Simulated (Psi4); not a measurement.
C2H4Cl (SMILES [CH2-]CCl), charge -1, singlet, at the geometry of the source list (a gas-phase anion, which may not be bound at this level); B97M-V/def2-SVP in Psi4.

Input for Psi4:
```
memory 2 GB

molecule mol {
-1 1
C    -0.524401    0.298022    0.000000
C     0.981426    0.138218    0.000000
Cl   -1.347954   -1.289584    0.000000
H    -0.869380    0.832035    0.885248
H    -0.869380    0.832035   -0.885248
H     1.314845   -0.405364    0.885398
H     1.314845   -0.405364   -0.885398
}

set {
  basis def2-svp
  reference rks
}

energy('b97m-v')
print_variables()
```

Output, abridged:

```
   => Loading Basis Set <=

    Name: DEF2-SVP
    Role: ORBITAL
    Keyword: BASIS

         ---------------------------------------------------------
                                   SCF
               by Justin Turney, Rob Parrish, Andy Simmonett
                          and Daniel G. A. Smith
                              RKS Reference
         ---------------------------------------------------------

  ==> Geometry <==

    Molecular point group: cs
    Full point group: Cs

    Geometry (in Angstrom), charge = -1, multiplicity = 1:

       Center              X                  Y                   Z               Mass
    ------------   -----------------  -----------------  -----------------  -----------------
         C            0.122489546670     0.917074045881     0.000000000000    12.000000000000
         C            1.628316546670     0.757270045881     0.000000000000    12.000000000000
         CL          -0.701063453330    -0.670531954119     0.000000000000    34.968852682000
         H           -0.222489453330     1.451087045881     0.885248000000     1.007825032230
         H           -0.222489453330     1.451087045881    -0.885248000000     1.007825032230
         H            1.961735546670     0.213688045881     0.885398000000     1.007825032230
         H            1.961735546670     0.213688045881    -0.885398000000     1.007825032230

  Running in cs symmetry.

  Rotational constants: A =      1.05848  B =      0.19958  C =      0.17920 [cm^-1]
  Rotational constants: A =  31732.54986  B =   5983.19112  C =   5372.18740 [MHz]
  Nuclear repulsion =   95.176472004428746

  Charge       = -1
  Multiplicity = 1
  Electrons    = 34
  Nalpha       = 17
  Nbeta        = 17

  ==> Algorithm <==

  SCF Algorithm Type is DF.
  DIIS enabled.
  MOM disabled.
  Fractional occupation disabled.
  Guess Type is SAD.
  Energy threshold   = 1.00e-06
  Density threshold  = 1.00e-06
  Integral threshold = 1.00e-12

  ==> Primary Basis <==

  Basis Set: DEF2-SVP
    Blend: DEF2-SVP
    Number of shells: 32
    Number of basis functions: 66
    Number of Cartesian functions: 69
    Spherical Harmonics?: true
    Max angular momentum: 2

  ==> DFT Potential <==

   => LibXC <=

    Version 7.1.2
    S. Lehtola, C. Steigemann, M. J. T. Oliveira, and M. A. L. Marques,  SoftwareX 7, 1–5 (2018) (10.1016/j.softx.2017.11.002)

   => Composite Functional: B97M-V <=

    B97M-V GGA Exchange-Correlation Functional

    N. Mardirossian and M. Head-Gordon,  J. Chem. Phys. 142, 074111 (2015) (10.1063/1.4907719)

    Deriv               =              1
    GGA                 =           TRUE
    Meta                =           TRUE

    Exchange Hybrid     =          FALSE
    MP2 Hybrid          =          FALSE

   => Exchange-Correlation Functionals <=

    1.0000   B97M-V exchange-correlation functional

   => LibXC Density Thresholds  <==

    XC_MGGA_XC_B97M_V:  1.00E-15

   => VV10 Non-Local Parameters <=

    VV10 B              =     6.0000E+00
    VV10 C              =     1.0000E-02

   => Molecular Quadrature <=

    Radial Scheme          =       TREUTLER
    Pruning Scheme         =           NONE
    Nuclear Scheme         =       TREUTLER

    Blocking Scheme        =         OCTREE
    BS radius alpha        =              1
    Pruning alpha          =              1
    Radial Points          =             75
    Spherical Points       =            302
    Total Points           =         149946
    Total Blocks           =           1208
    Max Points             =            256
    Max Functions          =             65
    Weights Tolerance      =       1.00E-15

   => Loading Basis Set <=

    Name: (DEF2-SVP AUX)
    Role: JKFIT
    Keyword: DF_BASIS_SCF

  ==> Integral Setup <==

  SCF_SUBTYPE=INCORE selected. In-core MEM_DF algorithm will be used.
  Using in-core AOs.

  ==> MemDFJK: Density-Fitted J/K Matrices <==

    J tasked:                   Yes
    K tasked:                    No
    wK tasked:                   No
    Algorithm:                 Core
    Schwarz Cutoff:           1E-12
    Mask sparsity (%):       0.2755
    Fitting Condition:        1E-10

   => Auxiliary Basis Set <=

  Basis Set: (DEF2-SVP AUX)
    Blend: DEF2-UNIVERSAL-JKFIT
    Number of shells: 112
    Number of basis functions: 350
    Number of Cartesian functions: 413
    Spherical Harmonics?: true
    Max angular momentum: 4

  Minimum eigenvalue in the overlap matrix is 4.4825965027E-03.
  Reciprocal condition number of the overlap matrix is 9.5215828308E-04.
    Using symmetric orthogonalization.

  ==> Pre-Iterations <==

  SCF Guess: Superposition of Atomic Densities via on-the-fly atomic UHF (no occupation information).

   -------------------------
    Irrep   Nso     Nmo
   -------------------------
     A'        43      43
     A"        23      23
   -------------------------
    Total      66      66
   -------------------------

  ==> Iterations <==

                           Total Energy        Delta E     RMS |[F,P]|

   @DF-RKS iter SAD:  -538.00847619572858   -5.38008e+02   0.00000e+00
   @DF-RKS iter   1:  -538.01284668263963   -4.37049e-03   1.70845e-02 DIIS/ADIIS
   @DF-RKS iter   2:  -536.68124066139194    1.33161e+00   2.75214e-02 DIIS/ADIIS
   @DF-RKS iter   3:  -538.38741577003657   -1.70618e+00   4.99955e-03 DIIS/ADIIS
   @DF-RKS iter   4:  -538.40696399797514   -1.95482e-02   3.82030e-03 DIIS/ADIIS
   @DF-RKS iter   5:  -538.42487754634021   -1.79135e-02   8.73355e-04 DIIS/ADIIS
   @DF-RKS iter   6:  -538.42583149377492   -9.53947e-04   1.50340e-04 DIIS/ADIIS
   @DF-RKS iter   7:  -538.42586429733842   -3.28036e-05   3.53231e-05 DIIS
   @DF-RKS iter   8:  -538.42586622092483   -1.92359e-06   3.27857e-06 DIIS
   @DF-RKS iter   9:  -538.42586623329498   -1.23702e-08   1.14025e-06 DIIS
   @DF-RKS iter  10:  -538.42586623549516   -2.20018e-09   2.22111e-07 DIIS
  Energy and wave function converged.

  ==> Post-Iterations <==

   Electrons on quadrature grid:
      Ntotal   =   33.9999868273 ; deviation = -1.317e-05

    Orbital Energies [Eh]
    ---------------------

    Doubly Occupied:

[...]
    Virtual:

[...]
      23App    3.380323

    Final Occupation by Irrep:
             Ap   App
    DOCC [    13,    4 ]
    NA   [    13,    4 ]
    NB   [    13,    4 ]

  @DF-RKS Final Energy:  -538.42586623549516

   => Energetics <=

    Nuclear Repulsion Energy =             95.1764720044287458
    One-Electron Energy =                -937.0413324212712496
    Two-Electron Energy =                 344.1677299317246934
    DFT Exchange-Correlation Energy =     -40.8651396511729743
    Empirical Dispersion Energy =           0.0000000000000000
    VV10 Nonlocal Energy =                  0.1364039007955460
    Total Energy =                       -538.4258662354951639

Computation Completed

Properties will be evaluated at   0.000000,   0.000000,   0.000000 [a0]

Properties computed using the SCF density matrix

 Multipole Moments:

 ------------------------------------------------------------------------------------
     Multipole            Electronic (a.u.)      Nuclear  (a.u.)        Total (a.u.)
 ------------------------------------------------------------------------------------

 L = 1.  Multiply by 2.5417464519 to convert [e a0] to [Debye]
 Dipole X            :         -5.6878936            3.9027570           -1.7851366
 Dipole Y            :         -4.4931607            3.7351788           -0.7579819
 Dipole Z            :          0.0000000            0.0000000            0.0000000
 Magnitude           :                                                    1.9393940

 ------------------------------------------------------------------------------------

  Variable Map:
  ----------------------------------------------------------------------------
[...]
  Array Variable Map:
  ----------------------------------------------------------------------------
[...]
[...]
```
